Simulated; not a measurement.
We consider zinc-blende ZnTe, described by r²SCAN0 (PAW).

Run with plane-wave cutoff 520 eV, 8×8×8 k mesh, Fermi–Dirac smearing 0.01 eV, scalar-relativistic PAW data made under PBE.

The direct gap at Γ against volume; x = 100 ln(V/28.486 Å³). One gap is withheld.

```
V (Å³/atom)      x  gap (eV)
-----------  -----  --------
27.061       -5.13         ?
28.039       -1.58     3.287
28.486        0.00     3.197
29.198        2.47     3.059
29.910        4.88     2.926
```

Task: Fit a straight line to the rows shown, give the volume deformation potential and predict the withheld gap.

Result: Means of the 4 rows: x̄ = 1.442, ȳ = 3.1172 eV. Σ(x − x̄)(y − ȳ) = -1.3454 and Σ(x − x̄)² = 24.088, so the slope is -0.0559 eV per unit of x, and dE_g/d ln V = -5.6 eV. At x = -5.13: 3.1172 + (-0.0559) × (-5.13 − (1.442)) = 3.485 eV. The run gives 3.491 eV, 0.006 eV above the line, as the curve bends the same way over all rows.

Measured, for comparison: band gap 2.43 eV (zero-point renormalisation of 40 meV (experimental, the table's column) added back here, direct; inputs from Miglio et al. (2020), arXiv:2011.12765).

Spin–orbit coupling is not included; with these elements it can move the gap by several tenths of an eV or more.
